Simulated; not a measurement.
# Al2H+ (quintet): correlated methods under varied settings

What do other methods and options give for Al2H+ (quintet) at this geometry, and how long do they take?

Program: an electronic-structure code, Gaussian basis. Level of theory: the settings change from run to run. These are calculated values, not measurements.

27 further runs of the same task are left out: 6 for a known fault of the program, 7 that didn't finish, 14 set aside as unsound or not needed.

**1. The geometry**

The geometry is a PBE0/def2-TZVP stationary point (not a proven minimum) of the parent state, kept for this charge and spin.

3 atoms, charge 1, spin multiplicity 5.

Atoms are counted from 1 here; the program's logs count them from 0.

Bond lengths: Al1–Al2 2.360 Å, Al1–H3 1.583 Å. Angles: Al2–Al1–H3 180.0°.

**2. MRCISD+Q(relaxed)(4,5)/def2-SVP**

Input file in.yaml:

```yaml
crystal:
  periodic: [false, false, false]
  atoms:
    - {symbol: Al, position_ang: [0.000000, 0.000000, 0.259056]}
    - {symbol: Al, position_ang: [0.000000, 0.000000, -2.101360]}
    - {symbol: H, position_ang: [0.000000, 0.000000, 1.842303]}
basis:
  gaussian: {orbitals: def2-SVP}
total_charge: 1
magnetization: {spin_polarized: false, initial_magnetization: 4}
correlation: {method: fic_mrcisd_q_relaxed, electrons: outside_noble_gas, active_space: {window: {electrons: 4, orbitals: 5}}}
```

On the command line:

```console
> dft run in.yaml --threads 1 --pin off --events-out ev --progress --plain --max-ram 2393MiB
```

Standard output (excerpt; [...] marks lines left out):

```text
Functional definition: HF
  name "HF"
  cite "Fock, Z. Phys. 61, 126 (1930) doi:10.1007/BF01340294"
  parent pbe
[...]
369 factors; integrals over basis functions are off by at most 1.0e-3 eV
[...]
mean field -13165.53946097 eV, -483.8246512674 hartree, gradient 1.6e-6 eV, S^2 6.000000; 1 other end points of the search recorded, 0 dependent functions left out
reference -13165.53946097 eV, -483.8246512674 hartree; 15, 11 occupied and 26, 30 virtual orbitals, 369 factors
state -13165.53946097 eV, -483.8246512674 hartree
contracted CI cycle   1: correlation 0.00000000 eV, 0.0000000000 hartree, residual 8.34e0 eV
contracted CI cycle   2: correlation -1.72633666 eV, -0.0634417020 hartree, residual 1.80e0 eV
contracted CI cycle   3: correlation -1.84594536 eV, -0.0678372407 hartree, residual 8.10e-1 eV
contracted CI cycle   4: correlation -1.87846392 eV, -0.0690322758 hartree, residual 5.16e-1 eV
contracted CI cycle   5: correlation -1.89329559 eV, -0.0695773298 hartree, residual 3.07e-1 eV
contracted CI cycle   6: correlation -1.89721730 eV, -0.0697214496 hartree, residual 1.44e-1 eV
contracted CI cycle   7: correlation -1.89790721 eV, -0.0697468034 hartree, residual 5.27e-2 eV
contracted CI cycle   8: correlation -1.89800618 eV, -0.0697504406 hartree, residual 2.04e-2 eV
contracted CI cycle   9: correlation -1.89801953 eV, -0.0697509312 hartree, residual 7.44e-3 eV
contracted CI cycle  10: correlation -1.89802125 eV, -0.0697509944 hartree, residual 2.55e-3 eV
contracted CI cycle  11: correlation -1.89802143 eV, -0.0697510011 hartree, residual 8.52e-4 eV
contracted CI cycle  12: correlation -1.89802145 eV, -0.0697510018 hartree, residual 2.70e-4 eV
state -13165.53946097 eV, -483.8246512674 hartree; corrected -13167.65057348 eV, -483.9022332211 hartree
WARN: 1 active orbitals are nearly empty or full. The corrections depend on them more than the energy does, and are more stable in an active space without them
Total energy: -13167.65057348 eV, -483.9022332211 hartree
```

It took 1.2 s on 1 thread of Arm Neoverse V1, shared host.

From the report: 2 determinants; active occupations 1.00, 1.00, 1.00, 1.00, 0.00. The report marks this result as in doubt.

**3. BCCD(T) on UHF/6-31G***

Input file in.yaml:

```yaml
crystal:
  periodic: [false, false, false]
  atoms:
    - {symbol: Al, position_ang: [0.000000, 0.000000, 0.259056]}
    - {symbol: Al, position_ang: [0.000000, 0.000000, -2.101360]}
    - {symbol: H, position_ang: [0.000000, 0.000000, 1.842303]}
basis:
  gaussian: {orbitals: "6-31G*"}
total_charge: 1
magnetization: {spin_polarized: true, initial_magnetization: 4}
correlation: {method: bccd_t, electrons: outside_noble_gas}
```

Launched as before.

Standard output (excerpt; [...] marks lines left out):

```text
Functional definition: HF
  name "HF"
  cite "Fock, Z. Phys. 61, 126 (1930) doi:10.1007/BF01340294"
  parent pbe
[...]
362 factors; integrals over basis functions are off by at most 1.2e-3 eV
[...]
mean field -13169.19883809 eV, -483.9591308962 hartree, gradient 1.7e-6 eV, S^2 6.010351; 2 other end points of the search recorded, 0 dependent functions left out
determinant -13169.19883809 eV, -483.9591308962 hartree, with singles and doubles -13170.98383708 eV, -484.0247283992 hartree
determinant -13166.43172978 eV, -483.8574415414 hartree, with singles and doubles -13168.31935344 eV, -483.9268104315 hartree
determinant -13166.18552267 eV, -483.8483935971 hartree, with singles and doubles -13168.82717850 eV, -483.9454726582 hartree
10 core orbitals not correlated: weight in the atoms' cores, before any rotation towards them, 1.000 or more for the frozen orbitals, at most 0.000 for the correlated occupied ones
reference -13169.19883809 eV, -483.9591308962 hartree; 5, 1 occupied and 25, 29 virtual orbitals, 362 factors
second order -1.18213032 eV of doubles, -0.00000000 eV of singles
cycle   1  -1.79529608 eV  change   -1.0e-2 eV  update   2.2e-2
[...]
cycle  12  -1.78283000 eV  change   -4.0e-7 eV  update   2.6e-6
perturbative correction -0.08584355 eV, -0.0031546921 hartree
Total energy: -13171.06751164 eV, -484.0278033825 hartree
```

Run time: 1.2 s. Hardware: 1 thread of Arm Neoverse V1, shared host.

From the report: ⟨S²⟩ of the determinant 6.010 (pure quintet: 6.00); correlation -1.8687 eV; largest double amplitude 0.10.

**4. CASSCF(4,6)/cc-pVDZ**

Input file in.yaml:

```yaml
crystal:
  periodic: [false, false, false]
  atoms:
    - {symbol: Al, position_ang: [0.000000, 0.000000, 0.259056]}
    - {symbol: Al, position_ang: [0.000000, 0.000000, -2.101360]}
    - {symbol: H, position_ang: [0.000000, 0.000000, 1.842303]}
basis:
  gaussian: {orbitals: cc-pVDZ}
total_charge: 1
magnetization: {spin_polarized: false, initial_magnetization: 4}
correlation: {active_space: {window: {electrons: 4, orbitals: 6}}}
scf: {lower_state_search: off}
output: {forces: true}
```

The command is unchanged.

Standard output (excerpt; [...] marks lines left out):

```text
Functional definition: HF
  name "HF"
  cite "Fock, Z. Phys. 61, 126 (1930) doi:10.1007/BF01340294"
  parent pbe
[...]
406 factors; integrals over basis functions are off by at most 1.0e-3 eV
[...]
mean field -13170.17080030 eV, -483.9948498487 hartree, gradient 7.2e-6 eV, S^2 6.000000; 0 other end points of the search recorded, 0 dependent functions left out
reference -13170.17080030 eV, -483.9948498487 hartree; 15, 11 occupied and 26, 30 virtual orbitals, 406 factors
state -13170.31711738 eV, -484.0002269020 hartree
[...]
Total energy: -13170.31711738 eV, -484.0002269020 hartree
Atom 0 at     0.000000     0.000000     0.259056 Å, force     0.000000    -0.000000     2.019798 eV/Å
Atom 1 at     0.000000     0.000000    -2.101360 Å, force    -0.000000     0.000000    -1.606277 eV/Å
Atom 2 at     0.000000     0.000000     1.842303 Å, force    -0.000000     0.000000    -0.413521 eV/Å
Dipole moment:    -0.000000    -0.000000    -0.071117 e Å
Checks for a lower state left out: stability, starts, cluster_reference, orbital_swaps, neighbouring_geometries, increment
```

Run time: 0.45 s. Hardware: 1 thread of Arm Neoverse V1, shared host.

From the report: 15 determinants; active occupations 1.00, 1.00, 0.98, 0.98, 0.02, 0.02.

**5. MP2 on UHF/def2-mTZVP**

Input file in.yaml:

```yaml
crystal:
  periodic: [false, false, false]
  atoms:
    - {symbol: Al, position_ang: [0.000000, 0.000000, 0.259056]}
    - {symbol: Al, position_ang: [0.000000, 0.000000, -2.101360]}
    - {symbol: H, position_ang: [0.000000, 0.000000, 1.842303]}
basis:
  gaussian: {orbitals: def2-mTZVP, fitting: {mean_field: def2-universal-jkfit}}
total_charge: 1
magnetization: {spin_polarized: true, initial_magnetization: 4}
correlation: {method: mp2, electrons: all}
output: {forces: true}
```

Launched as before.

Standard output (excerpt; [...] marks lines left out):

```text
Functional definition: HF
  name "HF"
  cite "Fock, Z. Phys. 61, 126 (1930) doi:10.1007/BF01340294"
  parent pbe
[...]
274 factors; integrals over basis functions are off by at most 7.2e-1 eV
[...]
mean field -13169.65637365 eV, -483.9759450180 hartree, gradient 1.3e-6 eV, S^2 6.014489; 0 other end points of the search recorded, 0 dependent functions left out
reference -13169.65637365 eV, -483.9759450180 hartree; 15, 11 occupied and 32, 36 virtual orbitals, 274 factors
second order -5.06025307 eV of doubles, -0.00000000 eV of singles
[...]
Total energy: -13174.71662672 eV, -484.1619058883 hartree
Atom 0 at     0.000000     0.000000     0.259056 Å, force     0.000000    -0.000000     0.820543 eV/Å
Atom 1 at     0.000000     0.000000    -2.101360 Å, force     0.000000    -0.000000    -1.043250 eV/Å
Atom 2 at     0.000000     0.000000     1.842303 Å, force    -0.000000     0.000000     0.222706 eV/Å
Dipole moment:     0.000000    -0.000000     0.149548 e Å
```

It took 0.54 s on 1 thread of Arm Neoverse V1, shared host.

From the report: ⟨S²⟩ of the determinant 6.014 (pure quintet: 6.00).

**6. CCSD(T)/6-31++G****

Input file in.yaml:

```yaml
crystal:
  periodic: [false, false, false]
  atoms:
    - {symbol: Al, position_ang: [0.000000, 0.000000, 0.259056]}
    - {symbol: Al, position_ang: [0.000000, 0.000000, -2.101360]}
    - {symbol: H, position_ang: [0.000000, 0.000000, 1.842303]}
basis:
  gaussian: {orbitals: "6-31++G**"}
total_charge: 1
magnetization: {spin_polarized: true, initial_magnetization: 4}
hamiltonian: {xc: {name: B3LYP}}
correlation: {method: ccsd_t, electrons: outside_noble_gas}
scf: {lower_state_search: off}
output: {forces: true}
```

Same command.

Standard output (excerpt; [...] marks lines left out):

```text
Functional definition: B3LYP
  name "B3LYP"
  cite "Stephens, Devlin, Chabalowski & Frisch, J. Phys. Chem. 98, 11623 (1994) doi:10.1021/j100096a001"
  cite "Becke, Phys. Rev. A 38, 3098 (1988) doi:10.1103/PhysRevA.38.3098"
  cite "Lee, Yang & Parr, Phys. Rev. B 37, 785 (1988) doi:10.1103/PhysRevB.37.785"
  cite "Vosko, Wilk & Nusair, Can. J. Phys. 58, 1200 (1980) doi:10.1139/p80-159"
[...]
419 factors; integrals over basis functions are off by at most 1.4e-3 eV
[...]
mean field -13196.42378459 eV, -484.9596292263 hartree, gradient 5.1e-6 eV, S^2 6.005377; 0 other end points of the search recorded, 0 dependent functions left out
10 core orbitals not correlated: weight in the atoms' cores, before any rotation towards them, 1.000 or more for the frozen orbitals, at most 0.000 for the correlated occupied ones
reference -13168.59189645 eV, -483.9368262025 hartree; 5, 1 occupied and 37, 41 virtual orbitals, 419 factors
second order -1.80344663 eV of doubles, -0.20863780 eV of singles
cycle   1  -2.28194814 eV  change   -2.7e-1 eV  update   6.3e-2
[...]
cycle  14  -2.45276915 eV  change    1.6e-7 eV  update   1.0e-6
perturbative correction -0.09481659 eV, -0.0034844454 hartree
[...]
Total energy: -13171.13948219 eV, -484.0304482515 hartree
Atom 0 at     0.000000     0.000000     0.259056 Å, force    -0.000000     0.000000     0.366558 eV/Å
Atom 1 at     0.000000     0.000000    -2.101360 Å, force    -0.000000     0.000000    -0.899607 eV/Å
Atom 2 at     0.000000     0.000000     1.842303 Å, force    -0.000000    -0.000000     0.533048 eV/Å
Dipole moment:    -0.000000    -0.000000     0.118492 e Å
Checks for a lower state left out: starts, cluster_reference, orbital_swaps, neighbouring_geometries, increment
```

It took 6 s on 1 thread of Arm Neoverse V1, shared host.

From the report: ⟨S²⟩ of the determinant 6.005 (pure quintet: 6.00); correlation -2.5476 eV; T1 0.041; largest double amplitude 0.09. The orbitals are Kohn-Sham ones, so correlation energy and T1 don't compare with those on Hartree-Fock orbitals.

**7. BCCD(T) on UHF/STO-3G**

Input file in.yaml:

```yaml
crystal:
  periodic: [false, false, false]
  atoms:
    - {symbol: Al, position_ang: [0.000000, 0.000000, 0.259056]}
    - {symbol: Al, position_ang: [0.000000, 0.000000, -2.101360]}
    - {symbol: H, position_ang: [0.000000, 0.000000, 1.842303]}
basis:
  gaussian: {orbitals: STO-3G}
total_charge: 1
magnetization: {spin_polarized: true, initial_magnetization: 4}
correlation: {method: bccd_t, electrons: all}
```

Same command.

Standard output (excerpt; [...] marks lines left out):

```text
Functional definition: HF
  name "HF"
  cite "Fock, Z. Phys. 61, 126 (1930) doi:10.1007/BF01340294"
  parent pbe
[...]
196 factors; integrals over basis functions are off by at most 9.1e-5 eV
[...]
mean field -13010.46380309 eV, -478.1257259546 hartree, gradient 1.9e-6 eV, S^2 6.016179; 15 other end points of the search recorded, 0 dependent functions left out
determinant -13010.46380309 eV, -478.1257259546 hartree, with singles and doubles -13012.45865049 eV, -478.1990352442 hartree
determinant -13010.44645078 eV, -478.1250882687 hartree, with singles and doubles -13012.45934334 eV, -478.1990607059 hartree
determinant -13009.31852304 eV, -478.0836376890 hartree, with singles and doubles -13012.12577188 eV, -478.1868021811 hartree
determinant -13009.28118346 eV, -478.0822654846 hartree, with singles and doubles -13012.31059566 eV, -478.1935943295 hartree
[...]
determinant -13010.46380309 eV, -478.1257259546 hartree, with singles and doubles -13012.46270210 eV, -478.1991841382 hartree
determinant -13010.44645078 eV, -478.1250882687 hartree, with singles and doubles -13012.46210494 eV, -478.1991621931 hartree
determinant -13009.31852304 eV, -478.0836376890 hartree, with singles and doubles -13012.34355039 eV, -478.1948053936 hartree
determinant -13009.28118346 eV, -478.0822654846 hartree, with singles and doubles -13012.38642094 eV, -478.1963808572 hartree
reference -13010.46380309 eV, -478.1257259546 hartree; 15, 11 occupied and 4, 8 virtual orbitals, 196 factors
second order -1.20001812 eV of doubles, -0.00000000 eV of singles
cycle   1  -2.04422366 eV  change   -4.5e-2 eV  update   3.5e-2
[...]
cycle  12  -1.98944752 eV  change    2.0e-5 eV  update   2.8e-5
perturbative correction -0.07980792 eV, -0.0029328871 hartree
WARN: these amplitudes may be one of several solutions (largest doubles amplitude 0.20, level shift 1.26 eV)
Total energy: -13012.53305853 eV, -478.2017696895 hartree
```

Wall time 2.5 s (1 thread of Arm Neoverse V1, shared host).

From the report: ⟨S²⟩ of the determinant 6.016 (pure quintet: 6.00); correlation -2.0693 eV; largest double amplitude 0.20. The report flags that the cluster equations may have other roots.

**8. CCSD(T) on UHF/cc-pVDZ**

Changes to in.yaml since step 7:

```diff
@@ -7,5 +7,7 @@
 basis:
-  gaussian: {orbitals: STO-3G}
+  gaussian: {orbitals: cc-pVDZ}
 total_charge: 1
 magnetization: {spin_polarized: true, initial_magnetization: 4}
-correlation: {method: bccd_t, electrons: all}
+correlation: {method: ccsd_t, electrons: valence, diis_vectors: 4}
+scf: {omitted_lower_state_checks: [cluster_reference]}
+output: {forces: true}
```

Launched as before.

Standard output (excerpt; [...] marks lines left out):

```text
Functional definition: HF
  name "HF"
  cite "Fock, Z. Phys. 61, 126 (1930) doi:10.1007/BF01340294"
  parent pbe
[...]
406 factors; integrals over basis functions are off by at most 1.0e-3 eV
[...]
mean field -13170.20150845 eV, -483.9959783522 hartree, gradient 1.1e-6 eV, S^2 6.010320; 0 other end points of the search recorded, 0 dependent functions left out
10 core orbitals not correlated: weight in the atoms' cores, before any rotation towards them, 1.000 or more for the frozen orbitals, at most 0.000 for the correlated occupied ones
reference -13170.20150845 eV, -483.9959783522 hartree; 5, 1 occupied and 26, 30 virtual orbitals, 406 factors
second order -1.32734835 eV of doubles, -0.00000000 eV of singles
cycle   1  -1.67601196 eV  change   -3.5e-1 eV  update   6.7e-2
[...]
cycle  15  -1.94071995 eV  change    1.7e-7 eV  update   6.6e-7
perturbative correction -0.07029464 eV, -0.0025832805 hartree
[...]
Total energy: -13172.21252304 eV, -484.0698817753 hartree
Atom 0 at     0.000000     0.000000     0.259056 Å, force    -0.000000     0.000000     0.883383 eV/Å
Atom 1 at     0.000000     0.000000    -2.101360 Å, force    -0.000000     0.000000    -1.372538 eV/Å
Atom 2 at     0.000000     0.000000     1.842303 Å, force     0.000000     0.000000     0.489155 eV/Å
Dipole moment:    -0.000000     0.000000     0.062892 e Å
Checks for a lower state left out: cluster_reference
```

Wall time 1.3 s (1 thread of Arm Neoverse V1, shared host).

From the report: ⟨S²⟩ of the determinant 6.010 (pure quintet: 6.00); correlation -2.0110 eV; T1 0.049; largest double amplitude 0.09.

**9. CISD/6-31G**

Input file in.yaml:

```yaml
crystal:
  periodic: [false, false, false]
  atoms:
    - {symbol: Al, position_ang: [0.000000, 0.000000, 0.259056]}
    - {symbol: Al, position_ang: [0.000000, 0.000000, -2.101360]}
    - {symbol: H, position_ang: [0.000000, 0.000000, 1.842303]}
basis:
  gaussian: {orbitals: 6-31G}
total_charge: 1
magnetization: {spin_polarized: false, initial_magnetization: 4}
correlation: {active_space: {ras: {orbitals: [1, 4, 13], electrons: 6, max_holes: 2, max_particles: 2}, fixed_orbitals: true}}
scf: {lower_state_search: light}
```

Launched as before.

Standard output:

```text
Functional definition: HF
  name "HF"
  cite "Fock, Z. Phys. 61, 126 (1930) doi:10.1007/BF01340294"
  parent pbe
  exchange = exact_x
  correlation = 0
308 factors; integrals over basis functions are off by at most 1.4e-4 eV
mean field evaluation 1: about -13166.8224 eV, gradient 6.3e0 eV
mean field evaluation 2: about -13166.8565 eV, gradient 6.4e0 eV
mean field evaluation 4: about -13167.5720 eV, gradient 1.3e0 eV
mean field evaluation 8: about -13167.5918 eV, gradient 4.9e-1 eV
mean field evaluation 16: about -13167.9728 eV, gradient 1.5e-6 eV
mean field evaluation 32: about -13167.9536 eV, gradient 4.0e-1 eV
mean field -13167.97283143 eV, -483.9140759826 hartree, gradient 1.7e-6 eV, S^2 6.000000; 3 other end points of the search recorded, 0 dependent functions left out
reference -13167.97283143 eV, -483.9140759826 hartree; 15, 11 occupied and 13, 17 virtual orbitals, 308 factors
state -13169.47186746 eV, -483.9691645405 hartree
Total energy: -13169.47186746 eV, -483.9691645405 hartree
```

Run time: 0.75 s. Hardware: 1 thread of Arm Neoverse V1, shared host.

From the report: 1,440 determinants.

**10. BCCD(T)/6-31++G****

Input file in.yaml:

```yaml
crystal:
  periodic: [false, false, false]
  atoms:
    - {symbol: Al, position_ang: [0.000000, 0.000000, 0.259056]}
    - {symbol: Al, position_ang: [0.000000, 0.000000, -2.101360]}
    - {symbol: H, position_ang: [0.000000, 0.000000, 1.842303]}
basis:
  gaussian: {orbitals: "6-31++G**"}
total_charge: 1
magnetization: {spin_polarized: false, initial_magnetization: 4}
hamiltonian: {xc: {name: PBE}}
correlation: {method: bccd_t, electrons: outside_noble_gas}
scf: {lower_state_search: off}
output: {forces: true}
```

The command is unchanged.

Standard output (excerpt; [...] marks lines left out):

```text
Functional definition: PBE
  name "PBE"
  cite "Perdew, Burke & Ernzerhof, Phys. Rev. Lett. 77, 3865 (1996) doi:10.1103/PhysRevLett.77.3865"
  parent pbe
[...]
419 factors; integrals over basis functions are off by at most 1.4e-3 eV
[...]
mean field -13188.22227424 eV, -484.6582292802 hartree, gradient 6.3e-7 eV, S^2 6.000000; 0 other end points of the search recorded, 0 dependent functions left out
10 core orbitals not correlated: weight in the atoms' cores, before any rotation towards them, 1.000 or more for the frozen orbitals, at most 0.000 for the correlated occupied ones
reference -13168.34357181 eV, -483.9277004403 hartree; 5, 1 occupied and 37, 41 virtual orbitals, 419 factors
second order -1.92870151 eV of doubles, -0.30112331 eV of singles
cycle   1  -2.48677101 eV  change   -3.4e-1 eV  update   6.7e-2
[...]
cycle  15  -2.65829689 eV  change    1.8e-8 eV  update   6.6e-7
perturbative correction -0.08687283 eV, -0.0031925176 hartree
WARN: these amplitudes may be one of several solutions (largest doubles amplitude 0.10, level shift 0.70 eV)
[...]
Total energy: -13171.08874154 eV, -484.0285835669 hartree
Atom 0 at     0.000000     0.000000     0.259056 Å, force     0.000000    -0.000000     0.383923 eV/Å
Atom 1 at     0.000000     0.000000    -2.101360 Å, force    -0.000000     0.000000    -0.910787 eV/Å
Atom 2 at     0.000000     0.000000     1.842303 Å, force    -0.000000    -0.000000     0.526863 eV/Å
Dipole moment:    -0.000000     0.000000     0.117481 e Å
Checks for a lower state left out: starts, cluster_reference, orbital_swaps, neighbouring_geometries, increment
```

Wall time 6 s (1 thread of Arm Neoverse V1, shared host).

From the report: correlation -2.7452 eV; largest double amplitude 0.10. The report flags that the cluster equations may have other roots.

**11. The runs in one table**

 † marks a result that the program doubts.

| level | correlated | functions | energy (eV) | time |
| --- | --- | --- | --- | --- |
| MRCISD+Q(relaxed)(4,5)/def2-SVP † | outside noble gas | 41 | -13167.6506 | 1.2 s |
| BCCD(T) on UHF/6-31G* | outside noble gas | 40 | -13171.0675 | 1.2 s |
| CASSCF(4,6)/cc-pVDZ |  | 41 | -13170.3171 | 0.45 s |
| MP2 on UHF/def2-mTZVP | all | 47 | -13174.7166 | 0.54 s |
| CCSD(T)/6-31++G** (on B3LYP orbitals) | outside noble gas | 52 | -13171.1395 | 6 s |
| BCCD(T) on UHF/STO-3G † | all | 19 | -13012.5331 | 2.5 s |
| CCSD(T) on UHF/cc-pVDZ | valence | 41 | -13172.2125 | 1.3 s |
| CISD/6-31G | valence | 28 | -13169.4719 | 0.75 s |
| BCCD(T)/6-31++G** (on PBE orbitals) † | outside noble gas | 52 | -13171.0887 | 6 s |

**12. Summary of results**

| quantity | value |
| --- | --- |
| runs | 9 |
| quickest | CASSCF(4,6)/cc-pVDZ, 0.45 s |
| slowest | CCSD(T)/6-31++G** (on B3LYP orbitals), 6 s |

**Reading.** Total energies in different bases, with other cores or another treatment of relativity can't be set against each other. CCSD(T)/6-31++G** (on B3LYP orbitals) took 13 times as long as CASSCF(4,6)/cc-pVDZ; the jobs differ in more than the method.
